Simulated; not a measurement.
## BiClO, first-principles data

BiClO:
```yaml
crystal:
  lattice:
    - [3.90917, 0.00000, 0.00000]
    - [0.00000, 3.90917, 0.00000]
    - [0.00000, 0.00000, 8.16864]
  atoms:
    - { symbol: Bi, position: [0.50000, 0.00000, 0.34349] }
    - { symbol: Bi, position: [0.00000, 0.50000, 0.65651] }
    - { symbol: Cl, position: [0.00000, 0.50000, 0.17285] }
    - { symbol: Cl, position: [0.50000, 0.00000, 0.82715] }
    - { symbol: O, position: [0.00000, 0.00000, 0.50000] }
    - { symbol: O, position: [0.50000, 0.50000, 0.50000] }
```

Space group P4/nmm (No. 129); conventional cell a = b = 3.9092 Å, c = 8.1686 Å, α = β = γ = 90.00°.

Method: the unnamed program at the PBE level (PAW). Structure relaxed to zero pressure with the same functional. Other levels are named where they apply.

**Cell and energy**

```json
{
  "volume_per_atom": "20.80 Å³",
  "density": "6.93 g/cm³",
  "Formation energy from the elements (no fitted shifts)": "-1.24 eV/atom"
}
```

**Electronic structure**

```json
{
 "band_gap": "2.62 eV (indirect)",
 "valence_band_maximum": "on the Z–R line, 83 % of the way from Z",
 "conduction_band_minimum": "at Z",
 "smallest_direct_gap_on_the_standard_path": "3.08 eV",
 "electron_effective_mass": "0.28, 0.28, 1.9 mₑ (principal values)",
 "hole_effective_mass": "0.65, 1.0, 4.3 mₑ (principal values)"
}
```

Measured values beside these (the calculation is for a static lattice, so differences also hold thermal and zero-point effects unless the basis says static lattice):

| quantity | measured | PBE | basis and source |
|---|---|---|---|
| gap (eV) | 3.32 | 2.62 (no spin–orbit coupling) | optical gap; temperature not stated; as given in Zhao Ran, Xinjiang Wang, Yuwei Li et al., npj Computational Materials (2018), arXiv:1808.07618 |
| ΔH_f (eV/atom) | -1.27 | -1.24 | room temperature; 298 K; as given in CRC Handbook of Chemistry and Physics, Standard Thermodynamic Properties of Chemical Substances |

The workflow started from an entry of the Crystallography Open Database (COD, 293 K). Whether it is the stable phase at ambient conditions was not checked. Symmetry was held in the PBE relaxation; whether a distortion lowers the energy is not shown. A crystal of weakly bound layers computed without a dispersion correction: the cell and the soft elastic constants depend strongly on that. The references are the lowest solids computed at this level, not always the standard phases (solids in place of the gases). Scalar-relativistic: spin–orbit coupling is off unless named, which matters more the heavier the elements.

Potentials: the later of the program's two PAW sets.
